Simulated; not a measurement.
# SiCl (doublet): PBE, BLYP, r2SCAN, B97M-V, PBE0, B3LYP, wB97M-V, B2PLYP over vertical spin and charge gaps, def2-QZVPP, part 2 of 3

Gaussian basis; def2-QZVPP, all electrons in the functionals, frozen cores in the correlation of double hybrids and RPA.

### 15 B97M-V, charge 0, quartet

File in.yaml:

```yaml
crystal:
  periodic: [false, false, false]
  atoms:
    - {symbol: Si, position_ang: [0.000000, 0.000000, 0.000000]}
    - {symbol: Cl, position_ang: [0.000000, 0.000000, 2.067100]}
basis:
  gaussian: {orbitals: "def2-QZVPP.json"}
magnetization: {spin_polarized: true, initial_magnetization: 3}
hamiltonian: {xc: {name: B97M-V}}
```

On the command line:

```sh
dft run in.yaml --threads 1 --pin off --events-out ev --progress --plain --max-ram 2393MiB
```

The program printed, cut to the lines that bear on the results:

```text
Functional definition: B97M-V
  name "B97M-V"
  cite "Mardirossian & Head-Gordon, J. Chem. Phys. 142, 074111 (2015) doi:10.1063/1.4907719"
  cite "Becke, J. Chem. Phys. 107, 8554 (1997) doi:10.1063/1.475007"
  cite "Vydrov & Van Voorhis, J. Chem. Phys. 133, 244103 (2010) doi:10.1063/1.3521275"
  # Of w^i u^j: cxij and so on, Table III.
[...]
  gx(w, u) = cx00 + cx01*u + cx02*u^2 + (cx10 + cx11*u)*w
[...]
  gos(w, u) = cos00 + cos01*u + cos03*u^3 + cos10*w + cos32*w^3*u^2
[...]
      + integral(e_c_pw_mod_opposite_spin*gos(b97_w_opposite, b97_u_opposite)) + vv10(b, c)
683 factors; their error is unknown
[...]
mean field -20392.04783604 eV, -749.3939357480 hartree, gradient 7.2e-6 eV, S^2 3.752777; 3 other end points of the search recorded, 0 dependent functions left out
reference -20392.04788390 eV, -749.3939375069 hartree; 17, 14 occupied and 123, 126 virtual orbitals, 683 factors
Total energy: -20392.04788390 eV, -749.3939375069 hartree
```

Wall time 15 s (1 thread of Arm Neoverse V2, shared host); peak memory 0.3 GiB.

From the report: ⟨S²⟩ of the determinant 3.753 (pure quartet: 3.75).

From charge 0, doublet: +300.8 kJ/mol.

### 16 B97M-V, charge 1, singlet

in.yaml: that of step 15 with these lines changed.

```diff
@@ -7,3 +7,3 @@
   gaussian: {orbitals: "def2-QZVPP.json"}
-magnetization: {spin_polarized: true, initial_magnetization: 3}
+total_charge: 1
 hamiltonian: {xc: {name: B97M-V}}
```

The command is unchanged.

The program printed, cut to the lines that bear on the results:

```text
Functional definition: B97M-V
  name "B97M-V"
  cite "Mardirossian & Head-Gordon, J. Chem. Phys. 142, 074111 (2015) doi:10.1063/1.4907719"
  cite "Becke, J. Chem. Phys. 107, 8554 (1997) doi:10.1063/1.475007"
  cite "Vydrov & Van Voorhis, J. Chem. Phys. 133, 244103 (2010) doi:10.1063/1.3521275"
  # Of w^i u^j: cxij and so on, Table III.
[...]
  gx(w, u) = cx00 + cx01*u + cx02*u^2 + (cx10 + cx11*u)*w
[...]
  gos(w, u) = cos00 + cos01*u + cos03*u^3 + cos10*w + cos32*w^3*u^2
[...]
      + integral(e_c_pw_mod_opposite_spin*gos(b97_w_opposite, b97_u_opposite)) + vv10(b, c)
683 factors; their error is unknown
[...]
mean field -20387.74879291 eV, -749.2359488270 hartree, gradient 4.2e-5 eV, S^2 0.000000; 0 other end points of the search recorded, 0 dependent functions left out
reference -20387.74884073 eV, -749.2359505842 hartree; 15, 15 occupied and 125, 125 virtual orbitals, 683 factors
Total energy: -20387.74884073 eV, -749.2359505842 hartree
```

Wall time 4.1 s (1 thread of Arm Neoverse V2, shared host).

From charge 0, doublet: +715.6 kJ/mol.

### 17 B97M-V, charge 1, triplet

in.yaml: that of step 16 with these lines changed.

```diff
@@ -8,2 +8,3 @@
 total_charge: 1
+magnetization: {spin_polarized: true, initial_magnetization: 2}
 hamiltonian: {xc: {name: B97M-V}}
```

Same command.

The program printed, cut to the lines that bear on the results:

```text
Functional definition: B97M-V
  name "B97M-V"
  cite "Mardirossian & Head-Gordon, J. Chem. Phys. 142, 074111 (2015) doi:10.1063/1.4907719"
  cite "Becke, J. Chem. Phys. 107, 8554 (1997) doi:10.1063/1.475007"
  cite "Vydrov & Van Voorhis, J. Chem. Phys. 133, 244103 (2010) doi:10.1063/1.3521275"
  # Of w^i u^j: cxij and so on, Table III.
[...]
  gx(w, u) = cx00 + cx01*u + cx02*u^2 + (cx10 + cx11*u)*w
[...]
  gos(w, u) = cos00 + cos01*u + cos03*u^3 + cos10*w + cos32*w^3*u^2
[...]
      + integral(e_c_pw_mod_opposite_spin*gos(b97_w_opposite, b97_u_opposite)) + vv10(b, c)
683 factors; their error is unknown
[...]
mean field -20383.98669611 eV, -749.0976943195 hartree, gradient 6.9e-5 eV, S^2 2.005036; 8 other end points of the search recorded, 0 dependent functions left out
reference -20383.98675167 eV, -749.0976963613 hartree; 16, 14 occupied and 124, 126 virtual orbitals, 683 factors
Total energy: -20383.98675167 eV, -749.0976963613 hartree
```

Run time: 37 s. Hardware: 1 thread of Arm Neoverse V2, shared host; peak memory 0.34 GiB.

From the report: ⟨S²⟩ of the determinant 2.005 (pure triplet: 2.00).

From charge 0, doublet: +1078.6 kJ/mol.

### 18 PBE0, charge 0, doublet

File in.yaml:

```yaml
crystal:
  periodic: [false, false, false]
  atoms:
    - {symbol: Si, position_ang: [0.000000, 0.000000, 0.000000]}
    - {symbol: Cl, position_ang: [0.000000, 0.000000, 2.067100]}
basis:
  gaussian: {orbitals: "def2-QZVPP.json"}
magnetization: {spin_polarized: true, initial_magnetization: 1}
hamiltonian: {xc: {name: PBE0}}
output: {orbitals: {seedname: orbitals}}
```

Launched as before.

The program printed, cut to the lines that bear on the results:

```text
Functional definition: PBE0
  name "PBE0"
  cite "Adamo & Barone, J. Chem. Phys. 110, 6158 (1999) doi:10.1063/1.478522"
  cite "Perdew, Burke & Ernzerhof, Phys. Rev. Lett. 77, 3865 (1996) doi:10.1103/PhysRevLett.77.3865"
  parent pbe
[...]
739 factors; their error is unknown
[...]
mean field -20393.12781571 eV, -749.4336242690 hartree, gradient 8.1e-5 eV, S^2 0.757882; 0 other end points of the search recorded, 0 dependent functions left out
reference -20393.12784044 eV, -749.4336251775 hartree; 16, 15 occupied and 124, 125 virtual orbitals, 739 factors
Total energy: -20393.12784044 eV, -749.4336251775 hartree
```

Wall time 3.1 s (1 thread of Arm Neoverse V2, shared host); peak memory 0.25 GiB.

From the report: ⟨S²⟩ of the determinant 0.758 (pure doublet: 0.75).

### 19 PBE0, charge 0, quartet

in.yaml: that of step 18 with these lines changed.

```diff
@@ -7,3 +7,3 @@
   gaussian: {orbitals: "def2-QZVPP.json"}
-magnetization: {spin_polarized: true, initial_magnetization: 1}
+magnetization: {spin_polarized: true, initial_magnetization: 3}
 hamiltonian: {xc: {name: PBE0}}
```

Launched as before.

The program printed, cut to the lines that bear on the results:

```text
Functional definition: PBE0
  name "PBE0"
  cite "Adamo & Barone, J. Chem. Phys. 110, 6158 (1999) doi:10.1063/1.478522"
  cite "Perdew, Burke & Ernzerhof, Phys. Rev. Lett. 77, 3865 (1996) doi:10.1103/PhysRevLett.77.3865"
  parent pbe
[...]
739 factors; their error is unknown
[...]
mean field -20390.19449407 eV, -749.3258266870 hartree, gradient 4.5e-5 eV, S^2 3.752359; 0 other end points of the search recorded, 0 dependent functions left out
reference -20390.19452045 eV, -749.3258276562 hartree; 17, 14 occupied and 123, 126 virtual orbitals, 739 factors
Total energy: -20390.19452045 eV, -749.3258276562 hartree
```

Wall time 2.7 s (1 thread of Arm Neoverse V2, shared host); peak memory 0.25 GiB.

From the report: ⟨S²⟩ of the determinant 3.752 (pure quartet: 3.75).

From charge 0, doublet: +283.0 kJ/mol.

### 20 PBE0, charge 1, singlet

in.yaml: that of step 19 with these lines changed.

```diff
@@ -7,3 +7,3 @@
   gaussian: {orbitals: "def2-QZVPP.json"}
-magnetization: {spin_polarized: true, initial_magnetization: 3}
+total_charge: 1
 hamiltonian: {xc: {name: PBE0}}
```

The command is unchanged.

The program printed, cut to the lines that bear on the results:

```text
Functional definition: PBE0
  name "PBE0"
  cite "Adamo & Barone, J. Chem. Phys. 110, 6158 (1999) doi:10.1063/1.478522"
  cite "Perdew, Burke & Ernzerhof, Phys. Rev. Lett. 77, 3865 (1996) doi:10.1103/PhysRevLett.77.3865"
  parent pbe
[...]
739 factors; their error is unknown
[...]
mean field -20385.56317871 eV, -749.1556289865 hartree, gradient 7.3e-6 eV, S^2 0.000000; 0 other end points of the search recorded, 0 dependent functions left out
reference -20385.56320336 eV, -749.1556298925 hartree; 15, 15 occupied and 125, 125 virtual orbitals, 739 factors
Total energy: -20385.56320336 eV, -749.1556298925 hartree
```

Run time: 1.8 s. Hardware: 1 thread of Arm Neoverse V2, shared host.

From charge 0, doublet: +729.9 kJ/mol.

### 21 PBE0, charge 1, triplet

in.yaml: that of step 20 with these lines changed.

```diff
@@ -8,2 +8,3 @@
 total_charge: 1
+magnetization: {spin_polarized: true, initial_magnetization: 2}
 hamiltonian: {xc: {name: PBE0}}
```

Launched as before.

The program printed, cut to the lines that bear on the results:

```text
Functional definition: PBE0
  name "PBE0"
  cite "Adamo & Barone, J. Chem. Phys. 110, 6158 (1999) doi:10.1063/1.478522"
  cite "Perdew, Burke & Ernzerhof, Phys. Rev. Lett. 77, 3865 (1996) doi:10.1103/PhysRevLett.77.3865"
  parent pbe
[...]
739 factors; their error is unknown
[...]
mean field -20382.00828883 eV, -749.0249891931 hartree, gradient 2.4e-5 eV, S^2 2.006641; 2 other end points of the search recorded, 0 dependent functions left out
reference -20382.00831802 eV, -749.0249902659 hartree; 16, 14 occupied and 124, 126 virtual orbitals, 739 factors
Total energy: -20382.00831802 eV, -749.0249902659 hartree
```

Run time: 3.9 s. Hardware: 1 thread of Arm Neoverse V2, shared host.

From the report: ⟨S²⟩ of the determinant 2.007 (pure triplet: 2.00).

From charge 0, doublet: +1072.9 kJ/mol.

### 22 B3LYP, charge 0, doublet

File in.yaml:

```yaml
crystal:
  periodic: [false, false, false]
  atoms:
    - {symbol: Si, position_ang: [0.000000, 0.000000, 0.000000]}
    - {symbol: Cl, position_ang: [0.000000, 0.000000, 2.067100]}
basis:
  gaussian: {orbitals: "def2-QZVPP.json"}
magnetization: {spin_polarized: true, initial_magnetization: 1}
hamiltonian: {xc: {name: B3LYP}}
```

Same command.

The program printed, cut to the lines that bear on the results:

```text
Functional definition: B3LYP
  name "B3LYP"
  cite "Stephens, Devlin, Chabalowski & Frisch, J. Phys. Chem. 98, 11623 (1994) doi:10.1021/j100096a001"
  cite "Becke, Phys. Rev. A 38, 3098 (1988) doi:10.1103/PhysRevA.38.3098"
  cite "Lee, Yang & Parr, Phys. Rev. B 37, 785 (1988) doi:10.1103/PhysRevB.37.785"
  cite "Vosko, Wilk & Nusair, Can. J. Phys. 58, 1200 (1980) doi:10.1139/p80-159"
[...]
721 factors; their error is unknown
[...]
mean field -20401.58520348 eV, -749.7444275367 hartree, gradient 1.2e-5 eV, S^2 0.755437; 1 other end points of the search recorded, 0 dependent functions left out
reference -20401.58538348 eV, -749.7444341516 hartree; 16, 15 occupied and 124, 125 virtual orbitals, 721 factors
Total energy: -20401.58538348 eV, -749.7444341516 hartree
```

It took 4.5 s on 1 thread of Arm Neoverse V2, shared host.

From the report: ⟨S²⟩ of the determinant 0.755 (pure doublet: 0.75).

### 23 B3LYP, charge 0, quartet

in.yaml: that of step 22 with these lines changed.

```diff
@@ -7,3 +7,3 @@
   gaussian: {orbitals: "def2-QZVPP.json"}
-magnetization: {spin_polarized: true, initial_magnetization: 1}
+magnetization: {spin_polarized: true, initial_magnetization: 3}
 hamiltonian: {xc: {name: B3LYP}}
```

Same command.

The program printed, cut to the lines that bear on the results:

```text
Functional definition: B3LYP
  name "B3LYP"
  cite "Stephens, Devlin, Chabalowski & Frisch, J. Phys. Chem. 98, 11623 (1994) doi:10.1021/j100096a001"
  cite "Becke, Phys. Rev. A 38, 3098 (1988) doi:10.1103/PhysRevA.38.3098"
  cite "Lee, Yang & Parr, Phys. Rev. B 37, 785 (1988) doi:10.1103/PhysRevB.37.785"
  cite "Vosko, Wilk & Nusair, Can. J. Phys. 58, 1200 (1980) doi:10.1139/p80-159"
[...]
721 factors; their error is unknown
[...]
mean field -20398.33832695 eV, -749.6251070251 hartree, gradient 9.4e-6 eV, S^2 3.752396; 0 other end points of the search recorded, 0 dependent functions left out
reference -20398.33850798 eV, -749.6251136778 hartree; 17, 14 occupied and 123, 126 virtual orbitals, 721 factors
Total energy: -20398.33850798 eV, -749.6251136778 hartree
```

Wall time 3 s (1 thread of Arm Neoverse V2, shared host).

From the report: ⟨S²⟩ of the determinant 3.752 (pure quartet: 3.75).

From charge 0, doublet: +313.3 kJ/mol.

### 24 B3LYP, charge 1, singlet

in.yaml: that of step 23 with these lines changed.

```diff
@@ -7,3 +7,3 @@
   gaussian: {orbitals: "def2-QZVPP.json"}
-magnetization: {spin_polarized: true, initial_magnetization: 3}
+total_charge: 1
 hamiltonian: {xc: {name: B3LYP}}
```

The command is unchanged.

The program printed, cut to the lines that bear on the results:

```text
Functional definition: B3LYP
  name "B3LYP"
  cite "Stephens, Devlin, Chabalowski & Frisch, J. Phys. Chem. 98, 11623 (1994) doi:10.1021/j100096a001"
  cite "Becke, Phys. Rev. A 38, 3098 (1988) doi:10.1103/PhysRevA.38.3098"
  cite "Lee, Yang & Parr, Phys. Rev. B 37, 785 (1988) doi:10.1103/PhysRevB.37.785"
  cite "Vosko, Wilk & Nusair, Can. J. Phys. 58, 1200 (1980) doi:10.1139/p80-159"
[...]
721 factors; their error is unknown
[...]
mean field -20394.09834835 eV, -749.4692906855 hartree, gradient 8.3e-5 eV, S^2 0.000000; 0 other end points of the search recorded, 0 dependent functions left out
reference -20394.09854126 eV, -749.4692977749 hartree; 15, 15 occupied and 125, 125 virtual orbitals, 721 factors
Total energy: -20394.09854126 eV, -749.4692977749 hartree
```

Wall time 1.8 s (1 thread of Arm Neoverse V2, shared host).

From charge 0, doublet: +722.4 kJ/mol.

### 25 B3LYP, charge 1, triplet

in.yaml: that of step 24 with these lines changed.

```diff
@@ -8,2 +8,3 @@
 total_charge: 1
+magnetization: {spin_polarized: true, initial_magnetization: 2}
 hamiltonian: {xc: {name: B3LYP}}
```

Launched as before.

The program printed, cut to the lines that bear on the results:

```text
Functional definition: B3LYP
  name "B3LYP"
  cite "Stephens, Devlin, Chabalowski & Frisch, J. Phys. Chem. 98, 11623 (1994) doi:10.1021/j100096a001"
  cite "Becke, Phys. Rev. A 38, 3098 (1988) doi:10.1103/PhysRevA.38.3098"
  cite "Lee, Yang & Parr, Phys. Rev. B 37, 785 (1988) doi:10.1103/PhysRevB.37.785"
  cite "Vosko, Wilk & Nusair, Can. J. Phys. 58, 1200 (1980) doi:10.1139/p80-159"
[...]
721 factors; their error is unknown
[...]
mean field -20390.34912200 eV, -749.3315091584 hartree, gradient 3.3e-5 eV, S^2 2.005151; 3 other end points of the search recorded, 0 dependent functions left out
reference -20390.34931940 eV, -749.3315164130 hartree; 16, 14 occupied and 124, 126 virtual orbitals, 721 factors
Total energy: -20390.34931940 eV, -749.3315164130 hartree
```

Run time: 6.5 s. Hardware: 1 thread of Arm Neoverse V2, shared host.

From the report: ⟨S²⟩ of the determinant 2.005 (pure triplet: 2.00).

From charge 0, doublet: +1084.1 kJ/mol.

### 26 wB97M-V, charge 0, doublet

File in.yaml:

```yaml
crystal:
  periodic: [false, false, false]
  atoms:
    - {symbol: Si, position_ang: [0.000000, 0.000000, 0.000000]}
    - {symbol: Cl, position_ang: [0.000000, 0.000000, 2.067100]}
basis:
  gaussian: {orbitals: "def2-QZVPP.json"}
magnetization: {spin_polarized: true, initial_magnetization: 1}
hamiltonian: {xc: {name: wB97M-V}}
output: {orbitals: {seedname: orbitals}}
```

The command is unchanged.

The program printed, cut to the lines that bear on the results:

```text
Functional definition: wB97M-V
  name "wB97M-V"
  cite "Mardirossian & Head-Gordon, J. Chem. Phys. 144, 214110 (2016) doi:10.1063/1.4952647"
  cite "Becke, J. Chem. Phys. 107, 8554 (1997) doi:10.1063/1.475007"
  cite "Vydrov & Van Voorhis, J. Chem. Phys. 133, 244103 (2010) doi:10.1063/1.3521275"
  # Of w^i u^j: cxij and so on, Table III.
[...]
  gx(w, u) = 1 - cx + cx01*u + cx10*w
[...]
      + integral(e_c_pw_mod_opposite_spin*gos(b97_w_opposite, b97_u_opposite)) + vv10(b, c)
703 factors; their error is unknown
106 factors; integrals over basis functions are off by at most 1.3e-4 eV
[...]
mean field -20399.47368073 eV, -749.6668305070 hartree, gradient 8.7e-5 eV, S^2 0.752123; 0 other end points of the search recorded, 0 dependent functions left out
reference -20399.47371480 eV, -749.6668317590 hartree; 16, 15 occupied and 124, 125 virtual orbitals, 703 factors
Total energy: -20399.47371480 eV, -749.6668317590 hartree
```

Run time: 9.5 s. Hardware: 1 thread of Arm Neoverse V2, shared host; peak memory 0.33 GiB.

From the report: ⟨S²⟩ of the determinant 0.752 (pure doublet: 0.75).

(Part 2 of 3 ends here.)
